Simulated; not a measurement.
## Energy ranking of Cu₃Sn structures

Theory: DFT PBE, scalar-relativistic, plane waves, PAW. All cells share a 420 eV cutoff and Γ-centred k meshes spaced at most 0.3 Å⁻¹ (0.19 for metals, 2π included).

Temperature and zero-point effects are left out. The comparison covers the computed candidates alone. For metals, differences of a few meV/atom aren't resolved. No run is spin-polarised.

```tsv
#	started from	space group	atoms	V (Å³/atom)	ΔE (meV/atom)	gap on mesh (eV)	rattle test
1	database cell	P6_3/mmc (No. 194)	8	14.6	0	0.00	-
2	database cell	Pmmn (No. 59)	8	14.6	4	0.00	-
3	a rattled cell	R32 (No. 155)	8	14.8	27	0.00	-
4	Cu3Au (L1_2) type	Pm-3m (No. 221)	4	14.6	44	0.00	-
5	database cell	Fm-3m (No. 225)	4	14.7	61	0.00	-
6	A15 type	Pm-3n (No. 223)	8	14.8	73	0.00	falls lower
```

The first two are tied within the noise. The first: Space group P6_3/mmc (No. 194), hexagonal, a = 5.593 Å, c = 4.316 Å. Around Cu lie 6 Cu at 2.61–2.63 Å, 4 Sn at 2.76–2.80 Å and 2 Cu at 2.99 Å; Sn has 12 Cu at 2.76–2.80 Å. Its energy against the elements is 0.01 eV/atom. Formation energies are uncorrected and refer to the lowest elemental structures computed at the same level.

```xyz
8
Lattice="5.5927 0.0000 0.0000 -2.7964 4.8435 0.0000 0.0000 0.0000 4.3159" Properties=species:S:1:pos:R:3 pbc="T T T"
Cu   -1.4930    4.0909    3.2370
Cu    1.3034    0.7525    1.0790
Cu    2.7964    3.3384    1.0790
Cu    0.0000    1.5050    3.2370
Cu    1.4930    4.0909    3.2370
Cu    4.2893    0.7525    1.0790
Sn    0.0000    3.2290    1.0790
Sn    2.7964    1.6145    3.2370
```

The second: Space group Pmmn (No. 59), orthorhombic, a = 4.310 Å, b = 5.537 Å, c = 4.905 Å. Around Cu on Wyckoff site b (2 atoms of the primitive cell) lie 6 Cu at 2.60–2.64 Å, 4 Sn at 2.78–2.79 Å and 2 Cu at 3.06 Å; Cu on Wyckoff site e (4 atoms of the primitive cell) is coordinated by 7 Cu at 2.60–2.81 Å, 4 Sn at 2.74–2.81 Å and 1 Cu at 3.06 Å; Sn has 12 Cu at 2.74–2.81 Å.

Time and hardware: 11 of the runs behind this took 4.4 s to 10 min of wall time each (median 20 s), on 1 to 4 threads of various AMD EPYC, Arm Neoverse and Intel Xeon processors (where recorded). Launch command of the longest: `dft run input.yaml --threads 1 --pin off --max-ram 2560MiB --backend cpu --events-out ev --progress --plain --runs-dir out`. Some hosts were shared, and the program was a development build.
